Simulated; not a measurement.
# Zinc-blende CdS (metastable phase): properties by level of theory

Reference values: lattice constant a 5.832 Å (measured, room temperature, not corrected to a static lattice, our sources range from 5.818 to 5.832; as tabulated in arXiv:1206.3780); band gap 2.48 eV (measured, 4 K, zero-point motion not removed, our sources range from 2.48 to 2.55; as tabulated in arXiv:1206.3780).

| level (code) | equilibrium lattice constant a (Å) | bulk modulus (GPa) | band gap (eV) |
|---|---|---|---|
| BLYP | [?] | 46.4 | 1.11 |
| PBEsol | [?] | 61.4 | 1.02 |
| RPBE | [?] | [?] | 1.35 |
| PBE-D4 | 5.853 | 59.1 | 1.12 |
| r²SCAN50 | [?] | 66.6 | [?] |

Question: Fill in the missing entries.

Answer: 
- BLYP, equilibrium lattice constant a (Å): 6.038
- PBEsol, equilibrium lattice constant a (Å): 5.824
- RPBE, equilibrium lattice constant a (Å): 6.007
- RPBE, bulk modulus (GPa): 47.0
- r²SCAN50, equilibrium lattice constant a (Å): 5.844
- r²SCAN50, band gap (eV): 4.61

Differences from the reference values (errors of the level alone only where the reference is corrected to a static lattice):

```
level     lattice constant a (%)  band gap (eV)
--------  ----------------------  -------------
BLYP                       +3.53          -1.37
PBEsol                     -0.14          -1.46
RPBE                       +3.00          -1.13
PBE-D4                     +0.36          -1.36
r²SCAN50                   +0.21          +2.13
```

Nearest: lattice constant a, not ranked (reference at room or unstated temperature); band gap, RPBE.

Computed values are for a static lattice. Levels without +SOC have no spin–orbit coupling; where heavier elements are present it shifts gaps, mostly down, and can invert bands.  Band gaps are at the measured cell (a = 5.818 Å); PBE-D4 at the level's own equilibrium cell; r²SCAN50 at the level's own relaxed cell. K meshes differ between the levels. The program's density-functional and Hartree–Fock values are scalar-relativistic unless marked +SOC, with PAW data made under PBE.

Caveats: BLYP's equilibrium cell is over a tenth larger in volume than the published one, which is the level's own overestimate. The program's density-functional and Hartree–Fock values are scalar-relativistic unless marked +SOC, with PAW data made under PBE.

Differences are worked out from the printed values.

Computed values are for the static lattice.
